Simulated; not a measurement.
Antifluorite Mg2Si, treated with r²SCAN (PAW).

Run with plane-wave cutoff 560 eV, 10×10×10 k mesh, Fermi–Dirac smearing 0.01 eV, scalar-relativistic PAW data made under PBE.

Equation-of-state points:

```
V (Å³/atom)  E − E_lowest (meV/atom)  P (GPa)
-----------  -----------------------  -------
19.942                         15.38     4.07
20.366                          6.61     2.58
20.791                          1.60     1.23
21.215                          0.00     0.00
21.639                          1.48    -1.10
22.064                          5.76    -2.11
22.488                         12.56    -3.02
```

Task: Estimate the bulk modulus from the pressures at 20.791 and 21.639 Å³/atom, and compare it with a fit to all energies.

Result: B = −V dP/dV. Between V = 20.791 and 21.639 Å³/atom, dP/dV = (-1.10 − (1.23))/(21.639 − 20.791) = -2.75 GPa per Å³/atom; at the midpoint 21.215 Å³/atom this gives B ≈ 58.3 GPa. The third-order Birch–Murnaghan fit gives V0 = 21.216 Å³/atom, B0 = 58.1 GPa, B′ = 4.0, which lies within 1 % of that estimate.

Measured, for comparison: bulk modulus 55 GPa (temperature not stated, no zero-point or thermal correction, our sources range from 47.0 to 55.0; as tabulated in Råsander and Moram (2015), arXiv:1505.02379). Computed (rounded) less measured: bulk modulus not scored (sources differ). A static lattice is as a rule a little smaller and stiffer than an uncorrected measurement, which narrows the difference in the bulk modulus and would widen misses of the other sign.

Static lattice: no zero-point or thermal effects.

The result took around 60 core-seconds (rough).

The program is a code for electronic structure.
